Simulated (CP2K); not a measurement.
# CH3Cl (chloromethane): revPBE-D3(BJ)/TZV2P-MOLOPT-PBE-GTH (core potential)

Aim: the energy change on altering one bond length of CH3Cl (chloromethane) at revPBE-D3(BJ)/TZV2P-MOLOPT-PBE-GTH (core potential), from 2 runs. 

The results are computed with CP2K 2026.2.

2 further runs of the same task are left out: 1 that didn't finish, 1 set aside as unsound or not needed.

**Experimental background.**

From NIST CCCBDB, for the gas: dipole moment 1.87 D.

The results are compared with them further down.

## (1) The structure to begin with

The species is CH3Cl (5 atoms), meant as a singlet with charge 0. As SMILES, `CCl`. The shape is that of a PBE0-D4/def2-TZVP optimisation.

Bond lengths: C1–Cl2 1.773 Å, C1–H3 1.087 Å, C1–H4 1.088 Å, C1–H5 1.088 Å. Angles: Cl2–C1–H3 108.7°, Cl2–C1–H4 108.7°, Cl2–C1–H5 108.6°, H3–C1–H4 110.3°, H3–C1–H5 110.3°, H4–C1–H5 110.3°.

## (2) A single-point energy at revPBE-D3(BJ)/TZV2P-MOLOPT-PBE-GTH (core potential)

Contents of molecule.xyz:

```xyz
5

C     -0.120900     0.010000     0.051300
Cl     1.469400    -0.290800    -0.672500
H     -0.284800    -0.715400     0.844700
H     -0.880000    -0.097100    -0.720100
H     -0.133800     1.019700     0.455100
```

Contents of gas.inp:

```
&GLOBAL
   PROJECT gas
   RUN_TYPE ENERGY
   PRINT_LEVEL MEDIUM
&END GLOBAL

&FORCE_EVAL
   METHOD QUICKSTEP
   &DFT
      BASIS_SET_FILE_NAME BASIS_MOLOPT_UZH
      POTENTIAL_FILE_NAME POTENTIAL_UZH
      CHARGE 0
      MULTIPLICITY 1
      &QS
         METHOD GPW
         EPS_DEFAULT 1.0E-10
      &END QS
      # real-space grids
      &MGRID
         CUTOFF 400
         REL_CUTOFF 50
         NGRIDS 4
      &END MGRID
      # isolated system
      &POISSON
         PERIODIC NONE
         POISSON_SOLVER MULTIPOLE
      &END POISSON
      # self-consistent field
      &SCF
         SCF_GUESS ATOMIC
         EPS_SCF 1.0E-06
         MAX_SCF 80
         ADDED_MOS 3
         &DIAGONALIZATION
            ALGORITHM STANDARD
         &END DIAGONALIZATION
         &MIXING
            METHOD BROYDEN_MIXING
            ALPHA 0.4
            NBUFFER 8
         &END MIXING
      &END SCF
      &XC
         &XC_FUNCTIONAL
            &PBE
               PARAMETRIZATION REVPBE
            &END PBE
         &END XC_FUNCTIONAL
         &VDW_POTENTIAL
            POTENTIAL_TYPE PAIR_POTENTIAL
            &PAIR_POTENTIAL
               TYPE DFTD3(BJ)
               PARAMETER_FILE_NAME dftd3.dat
               REFERENCE_FUNCTIONAL revPBE
               R_CUTOFF 15
            &END PAIR_POTENTIAL
         &END VDW_POTENTIAL
      &END XC
      # extra output
      &PRINT
         &MOMENTS
            PERIODIC F
            REFERENCE COM
            MAX_MOMENT 1
         &END MOMENTS
         &MO ON
            ENERGIES T
            OCCUPATION_NUMBERS T
            NDIGITS 6
            &EACH
               QS_SCF 0
            &END EACH
            ADD_LAST NUMERIC
         &END MO
         &HIRSHFELD OFF
         &END HIRSHFELD
      &END PRINT
   &END DFT
   # structure
   &SUBSYS
      &CELL
         ABC [angstrom] 9.3 8.7 8.6
         PERIODIC NONE
      &END CELL
      &TOPOLOGY
         COORD_FILE_NAME molecule.xyz
         COORD_FILE_FORMAT XYZ
         &CENTER_COORDINATES
         &END CENTER_COORDINATES
      &END TOPOLOGY
      &KIND C
         BASIS_SET TZV2P-MOLOPT-PBE-GTH-q4
         POTENTIAL GTH-PBE-q4
      &END KIND
      &KIND Cl
         BASIS_SET TZV2P-MOLOPT-PBE-GTH-q7
         POTENTIAL GTH-PBE-q7
      &END KIND
      &KIND H
         BASIS_SET TZV2P-MOLOPT-PBE-GTH-q1
         POTENTIAL GTH-PBE-q1
      &END KIND
   &END SUBSYS
&END FORCE_EVAL
```

Run with:

```
OMP_NUM_THREADS=1 cp2k.psmp -i gas.inp -o gas.out
```

What it wrote:

```text
CP2K| version string:                                       CP2K version 2026.2
[...]
 GLOBAL| Method name                                                        CP2K
[...]
 GLOBAL| Run type                                                         ENERGY
[...]
 DFT| Spin restricted Kohn-Sham (RKS) calculation                            RKS
 DFT| Multiplicity                                                             1
[...]
 DFT| Charge                                                                   0
[...]
 FUNCTIONAL| PBE:
[...]
 QS| Method:                                                                 GPW
[...]
 QS| Density cutoff [a.u.]:                                                200.0
[...]
 QS| Relative density cutoff [a.u.]:                                        25.0
[...]
                             - Atoms:                                          5
[...]
                             - Spherical basis functions:                    100
[...]
 Number of electrons:                                                         14
[...]
     1 NoMix/Diag. 0.40E+00    0.9     0.77224669       -22.2635641256 -2.23E+01
[...]
    19 Broy./Diag. 0.40E+00    1.0     0.00000060       -22.4983401724  7.05E-07
  *** SCF run converged in    19 steps ***
[...]
  Overlap energy of the core charge distribution:               0.00000103404594
  Self energy of the core charge distribution:                -51.25230238831201
  Core Hamiltonian energy:                                     13.42757393650279
  Hartree energy:                                              21.10010893323826
  Exchange-correlation energy:                                 -5.76770273205319
  Dispersion energy:                                           -0.00601895580225
  Total energy:                                               -22.49834017238047
[...]
                     Mulliken Population Analysis
 #  Atom  Element  Kind  Atomic population                           Net charge
       1     C        1          3.805865                              0.194135
       2     Cl       2          7.355673                             -0.355673
       3     H        3          0.946083                              0.053917
       4     H        3          0.946468                              0.053532
       5     H        3          0.945910                              0.054090
 # Total charge                             14.000000                 -0.000000
[...]
  Dipole moment [Debye]
    X= -0.1653691E+01 Y=  0.3161903E+00 Z=  0.7579482E+00  Total=      1.8463899
 ENERGY| Total FORCE_EVAL ( QS ) energy [hartree]            -22.498340172380466
[...]
```

Run time: 20 s. Hardware: 1 thread of Arm Neoverse V1, shared host; peak memory 1.1 GiB.

## (3) The distorted shape

Contents of qs.inp:

```
&FORCE_EVAL
    METHOD Quickstep
    &DFT
        BASIS_SET_FILE_NAME BASIS_MOLOPT_UZH
        POTENTIAL_FILE_NAME POTENTIAL_UZH
        &QS
            METHOD GPW
            EPS_DEFAULT 1.0E-10
        &END QS
        &MGRID
            CUTOFF 400
            REL_CUTOFF 50
            NGRIDS 4
        &END MGRID
        &POISSON
            PERIODIC NONE
            POISSON_SOLVER MULTIPOLE
        &END POISSON
        &SCF
            SCF_GUESS ATOMIC
            EPS_SCF 1.0E-06
            MAX_SCF 80
            ADDED_MOS 3
            &DIAGONALIZATION
                ALGORITHM STANDARD
            &END DIAGONALIZATION
            &MIXING
                METHOD DIRECT_P_MIXING
                ALPHA 0.4
            &END MIXING
        &END SCF
        &XC
            &XC_FUNCTIONAL
                &PBE
                    PARAMETRIZATION REVPBE
                &END PBE
            &END XC_FUNCTIONAL
            &VDW_POTENTIAL
                POTENTIAL_TYPE PAIR_POTENTIAL
                &PAIR_POTENTIAL
                    TYPE DFTD3(BJ)
                    PARAMETER_FILE_NAME dftd3.dat
                    REFERENCE_FUNCTIONAL revPBE
                    R_CUTOFF 15
                &END PAIR_POTENTIAL
            &END VDW_POTENTIAL
        &END XC
        &PRINT
            &MOMENTS
                PERIODIC F
                REFERENCE COM
                MAX_MOMENT 1
            &END MOMENTS
            &MO ON
                ENERGIES T
                OCCUPATION_NUMBERS T
                NDIGITS 6
                &EACH
                    QS_SCF 0
                &END EACH
                ADD_LAST NUMERIC
            &END MO
            &HIRSHFELD OFF
            &END HIRSHFELD
        &END PRINT
    &END DFT
    &SUBSYS
        &CELL
            ABC 9.3 9.1 9
            PERIODIC NONE
        &END CELL
        &COORD
            C     -0.038947     0.372715    -0.345416
            Cl     1.551353     0.071915    -1.069216
            H     -0.284800    -0.715400     0.844700
            H     -0.798047     0.265615    -1.116816
            H     -0.051847     1.382415     0.058384
        &END COORD
        &TOPOLOGY
            &CENTER_COORDINATES
            &END CENTER_COORDINATES
        &END TOPOLOGY
        &KIND C
            BASIS_SET TZV2P-MOLOPT-PBE-GTH-q4
            POTENTIAL GTH-PBE-q4
        &END KIND
        &KIND Cl
            BASIS_SET TZV2P-MOLOPT-PBE-GTH-q7
            POTENTIAL GTH-PBE-q7
        &END KIND
        &KIND H
            BASIS_SET TZV2P-MOLOPT-PBE-GTH-q1
            POTENTIAL GTH-PBE-q1
        &END KIND
    &END SUBSYS
&END FORCE_EVAL

&GLOBAL
    PROJECT_NAME qs
    RUN_TYPE ENERGY
    PRINT_LEVEL MEDIUM
&END GLOBAL
```

Run with:

```
OMP_NUM_THREADS=1 cp2k.psmp -i qs.inp > qs.out 2>&1
```

What it wrote:

```text
CP2K| version string:                                       CP2K version 2026.2
[...]
 GLOBAL| Method name                                                        CP2K
[...]
 GLOBAL| Run type                                                         ENERGY
[...]
 DFT| Spin restricted Kohn-Sham (RKS) calculation                            RKS
 DFT| Multiplicity                                                             1
[...]
 DFT| Charge                                                                   0
[...]
 FUNCTIONAL| PBE:
[...]
 QS| Method:                                                                 GPW
[...]
 QS| Density cutoff [a.u.]:                                                200.0
[...]
 QS| Relative density cutoff [a.u.]:                                        25.0
[...]
                             - Atoms:                                          5
[...]
                             - Spherical basis functions:                    100
[...]
 Number of electrons:                                                         14
[...]
     1 P_Mix/Diag. 0.40E+00    1.0     0.75097272       -22.1912733051 -2.22E+01
[...]
    14 DIIS/Diag.  0.16E-06    1.1     0.00000046       -22.4290512939 -6.43E-13
  *** SCF run converged in    14 steps ***
[...]
  Overlap energy of the core charge distribution:               0.00000068966686
  Self energy of the core charge distribution:                -51.25230238831201
  Core Hamiltonian energy:                                     13.10780849369131
  Hartree energy:                                              21.35963373595299
  Exchange-correlation energy:                                 -5.63705134070554
  Dispersion energy:                                           -0.00714048422517
  Total energy:                                               -22.42905129393158
[...]
                     Mulliken Population Analysis
 #  Atom  Element  Kind  Atomic population                           Net charge
       1     C        1          3.880915                              0.119085
       2     Cl       2          7.300787                             -0.300787
       3     H        3          0.971036                              0.028964
       4     H        3          0.923784                              0.076216
       5     H        3          0.923477                              0.076523
 # Total charge                             14.000000                 -0.000000
[...]
  Dipole moment [Debye]
    X= -0.1312324E+01 Y=  0.5455558E+00 Z=  0.3193341E+00  Total=      1.4566395
 ENERGY| Total FORCE_EVAL ( QS ) energy [hartree]            -22.429051293931579
[...]
```

It took 17 s on 1 thread of Arm Neoverse V1, shared host; peak memory 0.73 GiB.

## (4) Outcome

Level: revPBE-D3(BJ)/TZV2P-MOLOPT-PBE-GTH (core potential).

| quantity | value |
| --- | --- |
| first shape: total energy | -22.49834 Eh |
| first shape: dipole moment | 1.85 D |
| first shape: HOMO energy | -6.94 eV |
| first shape: LUMO energy | -0.13 eV |
| first shape: HOMO–LUMO gap | 6.81 eV |
| first shape: dispersion energy | -15.80 kJ/mol |
| distorted shape: total energy | -22.42905 Eh |
| distorted shape: dipole moment | 1.46 D |
| distorted shape: HOMO energy | -6.83 eV |
| distorted shape: LUMO energy | -1.57 eV |
| distorted shape: HOMO–LUMO gap | 5.27 eV |
| distorted shape: dispersion energy | -18.75 kJ/mol |
| energy change with the C1–H3 bond stretched from 1.087 to 1.631 Å | 1.885 eV |

**Reading.** With the C1–H3 bond stretched from 1.087 to 1.631 Å the energy rises by 1.89 eV (182 kJ/mol). The first shape isn't relaxed at this level, so the change isn't measured from a minimum. The measured dipole moment is 1.87 D (NIST CCCBDB); the computed value is 0.02 D (1.3 %) too low.
